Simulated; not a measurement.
**SiNH₄ (doublet): one geometry, many settings at distance N1–H4 along a hydrogen transfer = 0.942 Å**

What do other methods and options give for SiNH₄ (doublet) at this geometry, and how long do they take?

Program: an electronic-structure code, Gaussian basis. Level of theory: the settings change from run to run. These are calculated values, not measurements.

11 further runs of the same task are left out: 10 that didn't finish, 1 set aside as unsound or not needed.

## Step 1: What is computed

The geometry derives from fragments relaxed apart (PBE0/def2-TZVP) and kept rigid, so it is no stationary point. A hydrogen atom is moved between rigid fragments.

6 atoms, charge 0, spin multiplicity 2.

Atoms are counted from 1 here; the program's logs count them from 0.

Bond lengths: N1–H2 1.012 Å, N1–H3 1.012 Å, N1–H4 0.942 Å, Si5–H6 1.532 Å. Angles: H2–N1–H3 107.1°, H2–N1–H4 107.1°, H3–N1–H4 107.1°.

Geometry (Å):

```xyz
6
H4NSi
N    -1.7647    0.0200   -0.0192
H    -2.0620    0.9878   -0.0192
H    -2.0620   -0.3823    0.8610
H    -0.8227    0.0200   -0.0192
Si    1.0073    0.0200   -0.0192
H     1.4037   -1.4595   -0.0192
```

## Step 2: CCSD(T) on ROHF/def2-mTZVP

in.yaml reads:

```yaml
crystal:
  periodic: [false, false, false]
  atoms:
    - {symbol: N, position_ang: [-1.764740, 0.019973, -0.019236]}
    - {symbol: H, position_ang: [-2.062020, 0.987807, -0.019236]}
    - {symbol: H, position_ang: [-2.062019, -0.382326, 0.861023]}
    - {symbol: H, position_ang: [-0.822740, 0.019973, -0.019236]}
    - {symbol: Si, position_ang: [1.007260, 0.019973, -0.019236]}
    - {symbol: H, position_ang: [1.403694, -1.459540, -0.019236]}
basis:
  gaussian: {orbitals: def2-mTZVP}
magnetization: {spin_polarized: false, initial_magnetization: 1}
correlation: {method: ccsd_t, electrons: outside_noble_gas}
```

Command:

```
dft run in.yaml --threads 1 --pin off --events-out ev --progress --plain --max-ram 2393MiB
```

What it wrote:

```text
Functional definition: HF
  name "HF"
  cite "Fock, Z. Phys. 61, 126 (1930) doi:10.1007/BF01340294"
  parent pbe
  exchange = exact_x
  correlation = 0
482 factors; integrals over basis functions are off by at most 1.1e-3 eV
mean field evaluation 1: about -9400.6078 eV, gradient 3.5e1 eV
mean field evaluation 2: about -9400.6090 eV, gradient 3.5e1 eV
mean field evaluation 4: about -9403.6878 eV, gradient 2.5e0 eV
mean field evaluation 8: about -9403.7251 eV, gradient 1.3e-1 eV
mean field evaluation 16: about -9404.1879 eV, gradient 4.8e-2 eV
mean field evaluation 32: about -9403.7223 eV, gradient 3.8e-2 eV
mean field evaluation 64: about -9403.7213 eV, gradient 5.2e-1 eV
mean field evaluation 96: about -9404.1879 eV, gradient 7.1e-3 eV
mean field evaluation 128: about -9399.7973 eV, gradient 8.5e-1 eV
mean field evaluation 160: about -9404.1874 eV, gradient 2.8e-1 eV
mean field -9404.18792895 eV, -345.5975320014 hartree, gradient 3.1e-6 eV, S^2 0.750000; 6 other end points of the search recorded, 0 dependent functions left out
mean field evaluation 192: about -9400.6047 eV, gradient 2.6e1 eV
mean field evaluation 224: about -9404.2404 eV, gradient 5.0e-1 eV
determinant -9404.18792895 eV, -345.5975320014 hartree, with singles and doubles -9411.71457461 eV, -345.8741311275 hartree
determinant -9403.72222902 eV, -345.5804178445 hartree, with singles and doubles -9411.34429387 eV, -345.8605235616 hartree
determinant -9404.18792895 eV, -345.5975320014 hartree, with singles and doubles -9411.71434830 eV, -345.8741228109 hartree
determinant -9403.72222902 eV, -345.5804178445 hartree, with singles and doubles -9411.34392970 eV, -345.8605101783 hartree
6 core orbitals not correlated: weight in the atoms' cores, before any rotation towards them, 1.000 or more for the frozen orbitals, at most 0.000 for the correlated occupied ones
reference -9404.18792895 eV, -345.5975320014 hartree; 7, 6 occupied and 40, 41 virtual orbitals, 482 factors
second order -6.58140555 eV of doubles, -0.05653989 eV of singles
cycle   1  -7.52642257 eV  change   -3.2e-6 eV  update   2.8e-6
perturbative correction -0.18401747 eV, -0.0067625171 hartree
Total energy: -9411.89836898 eV, -345.8808854463 hartree
```

Wall time 7 s (1 thread of Arm Neoverse V1, shared host).

From the report: correlation -7.7104 eV; T1 0.016; largest double amplitude 0.06.

## Step 3: BCCD/cc-pVDZ

in.yaml, as its differences from that of step 2:

```diff
@@ -10,4 +10,7 @@
 basis:
-  gaussian: {orbitals: def2-mTZVP}
+  gaussian: {orbitals: cc-pVDZ, point_charges: [{charge: 0.50, position_ang: [4.506, 0.477, -0.774]}]}
 magnetization: {spin_polarized: false, initial_magnetization: 1}
-correlation: {method: ccsd_t, electrons: outside_noble_gas}
+hamiltonian: {xc: {name: B3LYP}}
+correlation: {method: bccd, electrons: outside_noble_gas, diis_vectors: 4}
+accuracy: high
+scf: {lower_state_search: off}
```

Same command.

What it wrote:

```text
Functional definition: B3LYP
  name "B3LYP"
  cite "Stephens, Devlin, Chabalowski & Frisch, J. Phys. Chem. 98, 11623 (1994) doi:10.1021/j100096a001"
  cite "Becke, Phys. Rev. A 38, 3098 (1988) doi:10.1103/PhysRevA.38.3098"
  cite "Lee, Yang & Parr, Phys. Rev. B 37, 785 (1988) doi:10.1103/PhysRevB.37.785"
  cite "Vosko, Wilk & Nusair, Can. J. Phys. 58, 1200 (1980) doi:10.1139/p80-159"
  parameter a0 = 0.2
  parameter ax = 0.72
  parameter ac = 0.81
  exchange = (1 - a0 - ax)*slater_x + ax*b88_x + a0*exact_x
  correlation = (1 - ac)*vwn_rpa_c + ac*lyp_c
these checks for a lower state are left out or cut short: stability, starts, cluster_reference, orbital_swaps, neighbouring_geometries, increment
1139 factors; integrals over basis functions are off by at most 3.6e-9 eV
mean field evaluation 1: about -9423.3970 eV, gradient 5.4e1 eV
mean field evaluation 2: about -9423.4994 eV, gradient 5.4e1 eV
mean field evaluation 4: about -9427.5086 eV, gradient 2.3e1 eV
mean field evaluation 8: about -9429.6237 eV, gradient 1.6e0 eV
mean field evaluation 16: about -9429.7456 eV, gradient 4.7e-1 eV
mean field evaluation 32: about -9429.7548 eV, gradient 4.0e-5 eV
mean field -9429.75479095 eV, -346.5370968502 hartree, gradient 7.4e-8 eV, S^2 0.750000; 0 other end points of the search recorded, 0 dependent functions left out
6 core orbitals not correlated: weight in the atoms' cores, before any rotation towards them, 1.000 or more for the frozen orbitals, at most 0.000 for the correlated occupied ones
reference -9403.58177608 eV, -345.5752562944 hartree; 7, 6 occupied and 39, 40 virtual orbitals, 1139 factors
second order -7.35303777 eV of doubles, -0.27610789 eV of singles
cycle   1  -8.14684200 eV  change   -5.2e-1 eV  update   7.2e-2
cycle   2  -8.36729856 eV  change   -2.2e-1 eV  update   2.8e-2
cycle   3  -8.45020862 eV  change   -8.3e-2 eV  update   1.2e-2
cycle   4  -8.45549622 eV  change   -5.3e-3 eV  update   4.9e-3
cycle   5  -8.45543911 eV  change    5.7e-5 eV  update   2.0e-3
cycle   6  -8.45497707 eV  change    4.6e-4 eV  update   8.5e-4
cycle   7  -8.45477494 eV  change    2.0e-4 eV  update   4.6e-4
cycle   8  -8.45493857 eV  change   -1.6e-4 eV  update   2.8e-4
cycle   9  -8.45505665 eV  change   -1.2e-4 eV  update   2.2e-4
cycle  10  -8.45514761 eV  change   -9.1e-5 eV  update   1.9e-4
cycle  11  -8.45517981 eV  change   -3.2e-5 eV  update   1.8e-4
cycle  12  -8.45520121 eV  change   -2.1e-5 eV  update   1.6e-4
cycle  13  -8.45520193 eV  change   -7.1e-7 eV  update   1.4e-4
cycle  14  -8.45517281 eV  change    2.9e-5 eV  update   1.2e-4
cycle  15  -8.45516789 eV  change    4.9e-6 eV  update   1.0e-4
cycle  16  -8.45516532 eV  change    2.6e-6 eV  update   8.4e-5
cycle  17  -8.45516624 eV  change   -9.2e-7 eV  update   6.5e-5
cycle  18  -8.45517414 eV  change   -7.9e-6 eV  update   4.4e-5
cycle  19  -8.45517151 eV  change    2.6e-6 eV  update   3.0e-5
cycle  20  -8.45517332 eV  change   -1.8e-6 eV  update   2.2e-5
cycle  21  -8.45517310 eV  change    2.2e-7 eV  update   1.8e-5
cycle  22  -8.45517292 eV  change    1.9e-7 eV  update   1.4e-5
cycle  23  -8.45517405 eV  change   -1.1e-6 eV  update   1.2e-5
cycle  24  -8.45517344 eV  change    6.1e-7 eV  update   1.0e-5
cycle  25  -8.45517400 eV  change   -5.6e-7 eV  update   8.8e-6
cycle  26  -8.45517360 eV  change    4.0e-7 eV  update   7.6e-6
cycle  27  -8.45517349 eV  change    1.0e-7 eV  update   6.8e-6
cycle  28  -8.45517342 eV  change    7.1e-8 eV  update   6.1e-6
cycle  29  -8.45517322 eV  change    2.0e-7 eV  update   4.9e-6
cycle  30  -8.45517378 eV  change   -5.5e-7 eV  update   3.6e-6
cycle  31  -8.45517350 eV  change    2.8e-7 eV  update   2.5e-6
cycle  32  -8.45517336 eV  change    1.4e-7 eV  update   1.6e-6
cycle  33  -8.45517314 eV  change    2.3e-7 eV  update   1.2e-6
cycle  34  -8.45517319 eV  change   -5.0e-8 eV  update   8.3e-7
cycle  35  -8.45517353 eV  change   -3.5e-7 eV  update   5.3e-7
cycle  36  -8.45517344 eV  change    8.9e-8 eV  update   3.5e-7
cycle  37  -8.45517338 eV  change    6.2e-8 eV  update   2.6e-7
cycle  38  -8.45517336 eV  change    2.0e-8 eV  update   2.2e-7
cycle  39  -8.45517334 eV  change    2.2e-8 eV  update   2.0e-7
cycle  40  -8.45517333 eV  change    1.2e-8 eV  update   1.8e-7
cycle  41  -8.45517349 eV  change   -1.6e-7 eV  update   1.9e-7
cycle  42  -8.45517352 eV  change   -3.2e-8 eV  update   1.5e-7
cycle  43  -8.45517356 eV  change   -3.8e-8 eV  update   1.3e-7
cycle  44  -8.45517355 eV  change    1.1e-8 eV  update   9.6e-8
cycle  45  -8.45517354 eV  change    6.1e-9 eV  update   4.8e-8
cycle  46  -8.45517354 eV  change    6.0e-9 eV  update   2.6e-8
cycle  47  -8.45517354 eV  change  -3.1e-11 eV  update   1.8e-8
cycle  48  -8.45517354 eV  change  -4.2e-10 eV  update   1.3e-8
cycle  49  -8.45517354 eV  change   3.7e-10 eV  update   7.7e-9
cycle  50  -8.45517354 eV  change  -1.3e-10 eV  update   4.5e-9
cycle  51  -8.45517354 eV  change   7.0e-10 eV  update   3.0e-9
cycle  52  -8.45517354 eV  change   1.4e-10 eV  update   2.2e-9
cycle  53  -8.45517354 eV  change   1.1e-10 eV  update   1.5e-9
Total energy: -9412.03694962 eV, -345.8859781908 hartree
Checks for a lower state left out: stability, starts, cluster_reference, orbital_swaps, neighbouring_geometries, increment
```

It took 18 s on 1 thread of Arm Neoverse V1, shared host; peak memory 0.3 GiB.

From the report: correlation -8.4552 eV; largest double amplitude 0.07.

## Step 4: BCCD(T) on ROHF/cc-pVDZ

in.yaml, as its differences from that of step 3:

```diff
@@ -10,7 +10,4 @@
 basis:
-  gaussian: {orbitals: cc-pVDZ, point_charges: [{charge: 0.50, position_ang: [4.506, 0.477, -0.774]}]}
+  gaussian: {orbitals: cc-pVDZ}
 magnetization: {spin_polarized: false, initial_magnetization: 1}
-hamiltonian: {xc: {name: B3LYP}}
-correlation: {method: bccd, electrons: outside_noble_gas, diis_vectors: 4}
-accuracy: high
-scf: {lower_state_search: off}
+correlation: {method: bccd_t, electrons: valence}
```

Same command.

What it wrote:

```text
Functional definition: HF
  name "HF"
  cite "Fock, Z. Phys. 61, 126 (1930) doi:10.1007/BF01340294"
  parent pbe
  exchange = exact_x
  correlation = 0
492 factors; integrals over basis functions are off by at most 1.3e-3 eV
mean field evaluation 1: about -9400.9728 eV, gradient 3.0e1 eV
mean field evaluation 2: about -9400.9738 eV, gradient 3.0e1 eV
mean field evaluation 4: about -9403.4130 eV, gradient 2.3e0 eV
mean field evaluation 8: about -9403.4419 eV, gradient 6.9e-2 eV
mean field evaluation 16: about -9403.9530 eV, gradient 6.1e-2 eV
mean field evaluation 32: about -9403.4407 eV, gradient 1.1e-2 eV
mean field evaluation 64: about -9403.4404 eV, gradient 2.5e-1 eV
mean field evaluation 96: about -9400.4321 eV, gradient 1.4e-1 eV
mean field evaluation 128: about -9399.4891 eV, gradient 3.4e-4 eV
mean field evaluation 160: about -9400.4320 eV, gradient 1.1e-3 eV
mean field -9403.95306278 eV, -345.5889008290 hartree, gradient 2.4e-6 eV, S^2 0.750000; 6 other end points of the search recorded, 0 dependent functions left out
mean field evaluation 192: about -9404.0646 eV, gradient 7.2e-1 eV
determinant -9403.95306278 eV, -345.5889008290 hartree, with singles and doubles -9412.13757119 eV, -345.8896759654 hartree
determinant -9403.44066122 eV, -345.5700704189 hartree, with singles and doubles -9411.71131542 eV, -345.8740113545 hartree
determinant -9403.95306278 eV, -345.5889008290 hartree, with singles and doubles -9412.13741286 eV, -345.8896701466 hartree
determinant -9403.44066122 eV, -345.5700704189 hartree, with singles and doubles -9411.71093207 eV, -345.8739972667 hartree
6 core orbitals not correlated: weight in the atoms' cores, before any rotation towards them, 1.000 or more for the frozen orbitals, at most 0.000 for the correlated occupied ones
reference -9403.95306278 eV, -345.5889008290 hartree; 7, 6 occupied and 39, 40 virtual orbitals, 492 factors
second order -7.09749291 eV of doubles, -0.06535510 eV of singles
cycle   1  -8.17989595 eV  change    4.5e-3 eV  update   2.9e-3
cycle   2  -8.17930194 eV  change    5.9e-4 eV  update   7.6e-4
cycle   3  -8.17858716 eV  change    7.1e-4 eV  update   3.3e-4
cycle   4  -8.17848084 eV  change    1.1e-4 eV  update   1.3e-4
cycle   5  -8.17849869 eV  change   -1.8e-5 eV  update   5.1e-5
cycle   6  -8.17849476 eV  change    3.9e-6 eV  update   3.3e-5
cycle   7  -8.17849282 eV  change    1.9e-6 eV  update   2.6e-5
cycle   8  -8.17849442 eV  change   -1.6e-6 eV  update   2.1e-5
cycle   9  -8.17849607 eV  change   -1.7e-6 eV  update   1.7e-5
cycle  10  -8.17849544 eV  change    6.3e-7 eV  update   1.3e-5
perturbative correction -0.19275130 eV, -0.0070834796 hartree
Total energy: -9412.32430952 eV, -345.8965384724 hartree
```

Wall time 8 s (1 thread of Arm Neoverse V1, shared host).

From the report: correlation -8.3712 eV; largest double amplitude 0.07.

## Step 5: MP2 on ROHF/STO-3G

in.yaml, as its differences from that of step 4:

```diff
@@ -10,4 +10,4 @@
 basis:
-  gaussian: {orbitals: cc-pVDZ}
+  gaussian: {orbitals: STO-3G}
 magnetization: {spin_polarized: false, initial_magnetization: 1}
-correlation: {method: bccd_t, electrons: valence}
+correlation: {method: mp2, electrons: all}
```

Same command.

What it wrote:

```text
Functional definition: HF
  name "HF"
  cite "Fock, Z. Phys. 61, 126 (1930) doi:10.1007/BF01340294"
  parent pbe
  exchange = exact_x
  correlation = 0
209 factors; integrals over basis functions are off by at most 2.9e-5 eV
mean field evaluation 1: about -9291.0688 eV, gradient 1.5e1 eV
mean field evaluation 2: about -9291.1243 eV, gradient 1.5e1 eV
mean field evaluation 4: about -9291.9446 eV, gradient 6.9e-1 eV
mean field evaluation 8: about -9291.9481 eV, gradient 4.1e-2 eV
mean field evaluation 16: about -9292.1723 eV, gradient 1.3e-2 eV
mean field -9292.17227214 eV, -341.4810325407 hartree, gradient 2.3e-6 eV, S^2 0.750000; 4 other end points of the search recorded, 0 dependent functions left out
mean field evaluation 32: about -9291.1155 eV, gradient 1.1e1 eV
mean field evaluation 64: about -9292.0275 eV, gradient 6.2e-1 eV
reference -9292.17227214 eV, -341.4810325407 hartree; 13, 12 occupied and 5, 6 virtual orbitals, 209 factors
second order -1.93230501 eV of doubles, -0.01383601 eV of singles
Total energy: -9294.11841316 eV, -341.5525519038 hartree
```

It took 0.21 s on 1 thread of Arm Neoverse V1, shared host.

## Step 6: The runs in one table

Where basis and cores are those of an earlier UCCSDT(Q)/cc-pVDZ run (-9412.3607 eV), and the state is the same kind, the miss against it is given.

```csv
level,correlated,functions,energy (eV),from UCCSDT(Q) (meV),time
CCSD(T) on ROHF/def2-mTZVP,outside noble gas,53,-9411.8984,,7 s
"BCCD/cc-pVDZ (beside a point charge, on B3LYP orbitals)",outside noble gas,52,-9412.0369,,18 s
BCCD(T) on ROHF/cc-pVDZ,valence,52,-9412.3243,36.4,8 s
MP2 on ROHF/STO-3G,all,18,-9294.1184,,0.21 s
```

## Step 7: What came out

```
quantity                                                          value
    runs                                                              4
quickest                                     MP2 on ROHF/STO-3G, 0.21 s
 slowest  BCCD/cc-pVDZ (beside a point charge, on B3LYP orbitals), 18 s
```

What this shows: Total energies in different bases, with other cores or another treatment of relativity can't be set against each other. BCCD/cc-pVDZ (beside a point charge, on B3LYP orbitals) took 83 times as long as MP2 on ROHF/STO-3G; the jobs differ in more than the method.
